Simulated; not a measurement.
**BSiH2 (doublet): correlated methods under varied settings at distance Si1–H4 = 1.350 Å**

Aim: run BSiH2 (doublet) at one geometry under a spread of methods and options, and see what each costs and gives.

Computed with an electronic-structure code, Gaussian basis. Level: the settings change from run to run.

19 further runs of the same task are left out: 1 for a mislabelled method, 11 that didn't finish, 7 set aside as unsound or not needed.

## (1) The geometry

The geometry derives from a PBE0/def2-TZVP stationary point (not a proven minimum). One bond is set to the value named and the two fragments are kept rigid.

4 atoms, charge 0, spin multiplicity 2.

Atoms are counted from 1 here; the program's logs count them from 0.

Bond lengths: Si1–B2 1.954 Å, Si1–H3 1.501 Å, Si1–H4 1.350 Å. Angles: B2–Si1–H3 102.8°, B2–Si1–H4 102.8°, H3–Si1–H4 107.0°.

## (2) CCSD on ROHF/STO-3G

in.yaml

```yaml
crystal:
  periodic: [false, false, false]
  atoms:
    - {symbol: Si, position_ang: [-0.083033, 0.002988, 0.495292]}
    - {symbol: B, position_ang: [0.090441, 0.002987, -1.450852]}
    - {symbol: H, position_ang: [0.711742, -1.203850, 0.900710]}
    - {symbol: H, position_ang: [0.631869, 1.088543, 0.859964]}
basis:
  gaussian: {orbitals: STO-3G, point_charges: [{charge: -0.50, position_ang: [5.352, -0.851, 0.893]}]}
magnetization: {spin_polarized: false, initial_magnetization: 1}
correlation: {method: ccsd, electrons: outside_noble_gas}
```

Started as:

```sh
$ dft run in.yaml --threads 1 --pin off --events-out ev --progress --plain --max-ram 2393MiB
```

The log of the run, cut to the lines that bear on the results:

```text
Functional definition: HF
  name "HF"
  cite "Fock, Z. Phys. 61, 126 (1930) doi:10.1007/BF01340294"
  parent pbe
[...]
183 factors; integrals over basis functions are off by at most 8.3e-5 eV
[...]
mean field -8459.63911222 eV, -310.8860032248 hartree, gradient 2.0e-6 eV, S^2 0.750000; 7 other end points of the search recorded, 0 dependent functions left out
[...]
determinant -8459.63911222 eV, -310.8860032248 hartree, with singles and doubles -8462.61615614 eV, -310.9954075709 hartree
determinant -8459.45254922 eV, -310.8791471610 hartree, with singles and doubles -8462.76551535 eV, -311.0008964208 hartree
determinant -8459.38038894 eV, -310.8764953195 hartree, with singles and doubles -8462.74405303 eV, -311.0001076948 hartree
determinant -8457.72153398 eV, -310.8155335241 hartree, with singles and doubles -8461.52195435 eV, -310.9551963967 hartree
determinant -8457.66945723 eV, -310.8136197389 hartree, with singles and doubles -8461.24788261 eV, -310.9451244461 hartree
determinant -8459.63911222 eV, -310.8860032248 hartree, with singles and doubles -8462.79037907 eV, -311.0018101456 hartree
determinant -8459.45254922 eV, -310.8791471610 hartree, with singles and doubles -8462.76386627 eV, -311.0008358180 hartree
determinant -8459.38038894 eV, -310.8764953195 hartree, with singles and doubles -8462.77517223 eV, -311.0012513042 hartree
determinant -8459.32958893 eV, -310.8746284537 hartree, with singles and doubles -8462.75056263 eV, -311.0003469181 hartree
determinant -8459.32958893 eV, -310.8746284537 hartree, with singles and doubles -8462.78411613 eV, -311.0015799867 hartree
unrestricted determinant -8460.34515723 eV, -310.9119499002 hartree, S^2 1.2706
6 core orbitals not correlated: weight in the atoms' cores, before any rotation towards them, 1.000 or more for the frozen orbitals, at most 0.000 for the correlated occupied ones
reference -8459.45254922 eV, -310.8791471610 hartree; 5, 4 occupied and 5, 6 virtual orbitals, 183 factors
second order -2.12528253 eV of doubles, -0.03293252 eV of singles
cycle   1  -3.31131765 eV  change   -6.0e-7 eV  update   5.6e-6
WARN: the results are in doubt because among natural orbitals full CI differs from the method by -0.088 eV
Total energy: -8462.76386687 eV, -311.0008358400 hartree
In doubt: among natural orbitals full CI differs from the method by -0.088 eV
```

Wall time 0.57 s (1 thread of Arm Neoverse V1, shared host).

From the report: correlation -3.3113 eV; T1 0.046; largest double amplitude 0.27. Mind the lines of doubt at the end of the log.

## (3) FCI states/STO-3G

in.yaml, as its differences from that of step 2:

```diff
@@ -8,4 +8,4 @@
 basis:
-  gaussian: {orbitals: STO-3G, point_charges: [{charge: -0.50, position_ang: [5.352, -0.851, 0.893]}]}
+  gaussian: {orbitals: STO-3G}
 magnetization: {spin_polarized: false, initial_magnetization: 1}
-correlation: {method: ccsd, electrons: outside_noble_gas}
+correlation: {active_space: {window: {electrons: 9, orbitals: 10}, states: [{multiplicity: 2, weights: [1, 1, 1, 1, 1]}], fixed_orbitals: true}}
```

Launched as before.

The log of the run:

```text
Functional definition: HF
  name "HF"
  cite "Fock, Z. Phys. 61, 126 (1930) doi:10.1007/BF01340294"
  parent pbe
  exchange = exact_x
  correlation = 0
263 factors; integrals over basis functions are off by at most 2.5e-8 eV
mean field evaluation 1: about -8458.7372 eV, gradient 8.4e0 eV
mean field evaluation 2: about -8458.7469 eV, gradient 8.3e0 eV
mean field evaluation 4: about -8459.3957 eV, gradient 1.0e0 eV
mean field evaluation 8: about -8459.3935 eV, gradient 8.3e-2 eV
mean field evaluation 16: about -8459.6504 eV, gradient 1.6e-6 eV
mean field evaluation 32: about -8459.1903 eV, gradient 2.5e0 eV
mean field -8459.65043089 eV, -310.8864191782 hartree, gradient 1.6e-6 eV, S^2 0.750000; 2 other end points of the search recorded, 0 dependent functions left out
reference -8459.65043089 eV, -310.8864191782 hartree; 11, 10 occupied and 5, 6 virtual orbitals, 263 factors
state -8462.94305596 eV, -311.0074209177 hartree
state -8461.74101760 eV, -310.9632468229 hartree
state -8461.73058925 eV, -310.9628635880 hartree
state -8459.72198444 eV, -310.8890487227 hartree
state -8459.67461186 eV, -310.8873078124 hartree
Total energy: -8461.16225182 eV, -310.9419775727 hartree
```

Run time: 1.7 s. Hardware: 1 thread of Arm Neoverse V1, shared host.

## (4) MRCISD+Q(5,3)/6-31G*

in.yaml

```yaml
crystal:
  periodic: [false, false, false]
  atoms:
    - {symbol: Si, position_ang: [-0.083033, 0.002988, 0.495292]}
    - {symbol: B, position_ang: [0.090441, 0.002987, -1.450852]}
    - {symbol: H, position_ang: [0.711742, -1.203850, 0.900710]}
    - {symbol: H, position_ang: [0.631869, 1.088543, 0.859964]}
basis:
  gaussian: {orbitals: "6-31G*"}
magnetization: {spin_polarized: false, initial_magnetization: 1}
correlation: {method: fic_mrcisd_q, electrons: outside_noble_gas, active_space: {window: {electrons: 5, orbitals: 3}}}
scf: {lower_state_search: light}
```

The command is unchanged.

The log of the run, cut to the lines that bear on the results:

```text
Functional definition: HF
  name "HF"
  cite "Fock, Z. Phys. 61, 126 (1930) doi:10.1007/BF01340294"
  parent pbe
[...]
370 factors; integrals over basis functions are off by at most 8.3e-4 eV
[...]
mean field -8559.76745198 eV, -314.5656518414 hartree, gradient 2.0e-6 eV, S^2 0.750000; 5 other end points of the search recorded, 0 dependent functions left out
reference -8559.76745198 eV, -314.5656518414 hartree; 11, 10 occupied and 27, 28 virtual orbitals, 370 factors
state -8559.76745198 eV, -314.5656518414 hartree
contracted CI cycle   1: correlation 0.00000000 eV, 0.0000000000 hartree, residual 1.42e1 eV
contracted CI cycle   2: correlation -4.04496026 eV, -0.1486495479 hartree, residual 2.79e0 eV
contracted CI cycle   3: correlation -4.27380127 eV, -0.1570592997 hartree, residual 1.18e0 eV
contracted CI cycle   4: correlation -4.31309849 eV, -0.1585034459 hartree, residual 5.17e-1 eV
contracted CI cycle   5: correlation -4.32066178 eV, -0.1587813916 hartree, residual 2.18e-1 eV
contracted CI cycle   6: correlation -4.32199080 eV, -0.1588302322 hartree, residual 8.54e-2 eV
contracted CI cycle   7: correlation -4.32218429 eV, -0.1588373430 hartree, residual 3.30e-2 eV
contracted CI cycle   8: correlation -4.32221513 eV, -0.1588384763 hartree, residual 1.39e-2 eV
contracted CI cycle   9: correlation -4.32222032 eV, -0.1588386672 hartree, residual 5.78e-3 eV
contracted CI cycle  10: correlation -4.32222118 eV, -0.1588386988 hartree, residual 2.24e-3 eV
contracted CI cycle  11: correlation -4.32222132 eV, -0.1588387039 hartree, residual 8.66e-4 eV
state -8559.76745198 eV, -314.5656518414 hartree; corrected -8564.68644763 eV, -314.7464215973 hartree
WARN: 2 active orbitals are nearly empty or full. The corrections depend on them more than the energy does, and are more stable in an active space without them
Total energy: -8564.68644763 eV, -314.7464215973 hartree
```

Wall time 0.87 s (1 thread of Arm Neoverse V1, shared host).

From the report: 3 determinants; active occupations 2.00, 2.00, 1.00. 

## (5) NEVPT2(5,3)/STO-3G

in.yaml

```yaml
crystal:
  periodic: [false, false, false]
  atoms:
    - {symbol: Si, position_ang: [-0.083033, 0.002988, 0.495292]}
    - {symbol: B, position_ang: [0.090441, 0.002987, -1.450852]}
    - {symbol: H, position_ang: [0.711742, -1.203850, 0.900710]}
    - {symbol: H, position_ang: [0.631869, 1.088543, 0.859964]}
basis:
  gaussian: {orbitals: STO-3G}
magnetization: {spin_polarized: false, initial_magnetization: 1}
hamiltonian: {pseudopotentials: {relativity: none}}
correlation: {method: sc_nevpt2, electrons: valence, active_space: {window: {electrons: 5, orbitals: 3}}}
```

Launched as before.

The log of the run, cut to the lines that bear on the results:

```text
Functional definition: HF
  name "HF"
  cite "Fock, Z. Phys. 61, 126 (1930) doi:10.1007/BF01340294"
  parent pbe
[...]
183 factors; integrals over basis functions are off by at most 8.3e-5 eV
[...]
mean field -8459.65036250 eV, -310.8864166649 hartree, gradient 1.6e-6 eV, S^2 0.750000; 2 other end points of the search recorded, 0 dependent functions left out
reference -8459.65036250 eV, -310.8864166649 hartree; 11, 10 occupied and 5, 6 virtual orbitals, 183 factors
state -8459.65036250 eV, -310.8864166649 hartree
state -8459.65036250 eV, -310.8864166649 hartree; corrected -8461.10819952 eV, -310.9399911874 hartree
state -8459.47652987 eV, -310.8800284337 hartree
state -8459.47652987 eV, -310.8800284337 hartree; corrected -8461.39424658 eV, -310.9505032226 hartree
state -8459.47652987 eV, -310.8800284337 hartree; corrected -8461.39424658 eV, -310.9505032226 hartree
WARN: 2 active orbitals are nearly empty or full. The corrections depend on them more than the energy does, and are more stable in an active space without them
WARN: the results are in doubt because another end's mean lies 0.174 eV lower, and its corrected mean 0.286 eV higher
Total energy: -8461.39424658 eV, -310.9505032226 hartree
In doubt: another end's mean lies 0.174 eV lower, and its corrected mean 0.286 eV higher
```

Wall time 0.24 s (1 thread of Arm Neoverse V1, shared host).

From the report: 3 determinants; active occupations 2.00, 2.00, 1.00. Mind the lines of doubt at the end of the log.

(Continued in part 2 of 2.)
